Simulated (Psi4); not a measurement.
# A workflow on HOF (hypofluorous acid)

We compute a structure relaxation (BP86/aug-cc-pVDZ), then vibrational wavenumbers of HOF (hypofluorous acid). 

The calculation is run with Psi4 1.11.

**The experiment to reproduce.**

From NIST CCCBDB, for the gas: dipole moment 2.23 D.

The runs below are set against these values where they give the same quantity.

**1. The structure to begin with**

HOF: 3 atoms, total charge 0, spin state singlet. As SMILES, `OF`. Geometry: relaxed at GFN2-xTB. The run starts from this shape.

Bond lengths: O1–F2 1.386 Å, O1–H3 0.971 Å. Angles: F2–O1–H3 102.3°.

**2. A structure relaxation at BP86/aug-cc-pVDZ (density fitting) (run 1)**

fho.xyz

```xyz
3
FHO
O      0.414430    -0.197140     0.208800
F     -0.212000     1.020440    -0.004820
H     -0.202430    -0.823300    -0.203980
```

run.py

```python
import numpy as np
from ase.calculators.psi4 import Psi4
from ase.io import read
from ase.optimize import BFGS

atoms = read('fho.xyz')
calc = Psi4(atoms=atoms, method='bp86', basis='aug-cc-pVDZ', memory='1600MB', num_threads=1, charge=0, multiplicity=1, label='fho')
atoms.calc = calc

opt = BFGS(atoms)
done = opt.run(fmax=0.05, steps=60)
print('converged:', done)
for s, p in zip(atoms.symbols, atoms.positions):
    print(f'{s:2s} {p[0]:12.6f} {p[1]:12.6f} {p[2]:12.6f}')
```

Launch:

```sh
$ python run.py
```

fho.dat:

```text
[...]
  Running in c1 symmetry.
[...]
  Nuclear repulsion =   33.078370620876804
[...]
  Multiplicity = 1
[...]
  Nalpha       = 9
  Nbeta        = 9
[...]
    Number of basis functions: 55
[...]
   @DF-RKS iter   1:  -175.49527877086734   -2.61138e-01   8.23730e-03 DIIS/ADIIS
[...]
   @DF-RKS iter  10:  -175.57366943274565   -1.30740e-12   4.72092e-09 DIIS
[...]
    Orbital Energies [Eh]
    ---------------------
    Doubly Occupied:
       1A    -24.359679     2A    -18.908885     3A     -1.155312
       4A     -0.906807     5A     -0.527225     6A     -0.455262
       7A     -0.412120     8A     -0.339591     9A     -0.274797
[...]
  @DF-RKS Final Energy:  -175.57366943274565
   => Energetics <=
    Nuclear Repulsion Energy =             33.0783706208768038
    One-Electron Energy =                -308.8316556615419017
    Two-Electron Energy =                 119.4473159340509056
    DFT Exchange-Correlation Energy =     -19.2677003261314326
    Empirical Dispersion Energy =           0.0000000000000000
    VV10 Nonlocal Energy =                  0.0000000000000000
    Total Energy =                       -175.5736694327456462
[...]
 Multipole Moments:
 ------------------------------------------------------------------------------------
     Multipole            Electronic (a.u.)      Nuclear  (a.u.)        Total (a.u.)
 ------------------------------------------------------------------------------------
 L = 1.  Multiply by 2.5417464519 to convert [e a0] to [Debye]
 Dipole X            :         -0.3391782            0.0200230           -0.3191552
 Dipole Y            :          1.1259523           -1.7431365           -0.6171842
 Dipole Z            :         -0.0639029           -0.1821843           -0.2460872
 Magnitude           :                                                    0.7371128
[...]
  -Total Gradient:
     Atom            X                  Y                   Z
    ------   -----------------  -----------------  -----------------
       1        0.000261981840    -0.000286084541     0.000114085326
       2       -0.000189611263     0.000316578338    -0.000070423083
       3       -0.000072086556    -0.000039730555    -0.000044528598
[...]
```

Standard output:

```text
Step     Time          Energy          fmax
BFGS:    0 hh:mm:ss    -4777.524785        2.337196
BFGS:    1 hh:mm:ss    -4777.599983        0.275457
BFGS:    2 hh:mm:ss    -4777.601482        0.138400
BFGS:    3 hh:mm:ss    -4777.602366        0.119223
BFGS:    4 hh:mm:ss    -4777.602785        0.078474
BFGS:    5 hh:mm:ss    -4777.602895        0.020792
converged: True
O      0.446264    -0.224317     0.223504
F     -0.231901     1.038300    -0.013916
H     -0.214366    -0.813928    -0.209584
```

Run time: 16 s. Hardware: 1 thread of Intel Xeon Platinum 8259CL at 2.50GHz (Skylake/Cascade Lake), shared host; peak memory 0.38 GiB.

Step by step:

```csv
step,energy from the first frame kept (eV),largest force (eV/Å)
0,0.0000,2.3372
1,-0.0752,0.2755
2,-0.0767,0.1384
3,-0.0776,0.1192
4,-0.0780,0.0785
5,-0.0781,0.0208
```

After the run. Bond lengths: O1–F2 1.453 Å, O1–H3 0.986 Å. Angles: F2–O1–H3 97.8°.

**3. The harmonic vibrations at BP86/aug-cc-pVDZ (density fitting) (run 2)**

fho.sdf

```

     RDKit          3D

  3  2  0  0  0  0  0  0  0  0999 V2000
    0.4430   -0.2219    0.2219 O   0  0  0  0  0  0  0  0  0  0  0  0
   -0.2352    1.0407   -0.0155 F   0  0  0  0  0  0  0  0  0  0  0  0
   -0.2177   -0.8115   -0.2112 H   0  0  0  0  0  0  0  0  0  0  0  0
  2  1  1  0
  3  1  1  0
M  END
$$$$
```

fho_ase.py

```python
import numpy as np
from ase.calculators.psi4 import Psi4
from ase.io import read
from ase.vibrations import Vibrations

mol = read('fho.sdf')
calc = Psi4(atoms=mol, method='bp86', basis='aug-cc-pVDZ', memory='1600MB', num_threads=1, charge=0, multiplicity=1, label='fho', reference='rks')
mol.calc = calc

vib = Vibrations(mol, delta=0.02)
vib.run()
vib.summary()
```

Launch:

```sh
$ python fho_ase.py
```

fho.dat:

```text
[...]
  Running in c1 symmetry.
[...]
  Nuclear repulsion =   33.118873369261166
[...]
  Multiplicity = 1
[...]
  Nalpha       = 9
  Nbeta        = 9
[...]
    Number of basis functions: 55
[...]
   @DF-RKS iter   1:  -175.49396808358529   -2.57791e-01   8.31006e-03 DIIS/ADIIS
[...]
   @DF-RKS iter  10:  -175.57360668030319   -1.53477e-12   4.55640e-09 DIIS
[...]
    Orbital Energies [Eh]
    ---------------------
    Doubly Occupied:
       1A    -24.360019     2A    -18.908333     3A     -1.155764
       4A     -0.908790     5A     -0.528486     6A     -0.455243
       7A     -0.412370     8A     -0.339946     9A     -0.275161
[...]
  @DF-RKS Final Energy:  -175.57360668030319
   => Energetics <=
    Nuclear Repulsion Energy =             33.1188733692611663
    One-Electron Energy =                -308.9011953263853911
    Two-Electron Energy =                 119.4800185363689167
    DFT Exchange-Correlation Energy =     -19.2713032595478566
    Empirical Dispersion Energy =           0.0000000000000000
    VV10 Nonlocal Energy =                  0.0000000000000000
    Total Energy =                       -175.5736066803031861
[...]
 Multipole Moments:
 ------------------------------------------------------------------------------------
     Multipole            Electronic (a.u.)      Nuclear  (a.u.)        Total (a.u.)
 ------------------------------------------------------------------------------------
 L = 1.  Multiply by 2.5417464519 to convert [e a0] to [Debye]
 Dipole X            :         -0.3422859            0.0199904           -0.3222955
 Dipole Y            :          1.1254760           -1.7431095           -0.6176335
 Dipole Z            :         -0.0710273           -0.1634641           -0.2344914
 Magnitude           :                                                    0.7350726
[...]
  -Total Gradient:
     Atom            X                  Y                   Z
    ------   -----------------  -----------------  -----------------
       1       -0.005389584704    -0.005010244418    -0.003389865964
       2       -0.000081026916     0.000868827238     0.000043381234
       3        0.005470791371     0.004132461024     0.003345686145
[...]
```

On the terminal:

```text
---------------------
  #    meV     cm^-1
---------------------
  0    5.8i     46.6i
  1    0.3i      2.1i
  2    0.1       0.7
  3    0.2       2.0
  4    0.4       3.2
  5    2.5      20.4
  6  114.5     923.6
  7  167.0    1346.9
  8  443.7    3578.9
---------------------
Zero-point energy: 0.364 eV
```

It took 48 s on 1 thread of Intel Xeon Platinum 8259CL at 2.50GHz (Skylake/Cascade Lake), shared host; peak memory 0.52 GiB.

**4. Results**

| quantity | value |
| --- | --- |
| run 1, BP86/aug-cc-pVDZ: total energy at the end | -175.57367 Eh |
| run 1, BP86/aug-cc-pVDZ: dipole moment | 1.87 D |
| run 1, BP86/aug-cc-pVDZ: HOMO energy | -7.48 eV |
| run 1, BP86/aug-cc-pVDZ: LUMO energy | -3.75 eV |
| run 1, BP86/aug-cc-pVDZ: HOMO–LUMO gap | 3.73 eV |

**Reading.** The optimisation (run 1, BP86/aug-cc-pVDZ) took 5 steps and changed the energy by -0.078 eV. The measured dipole moment is 2.23 D (NIST CCCBDB); the computed value is 0.36 D (16 %) too low.
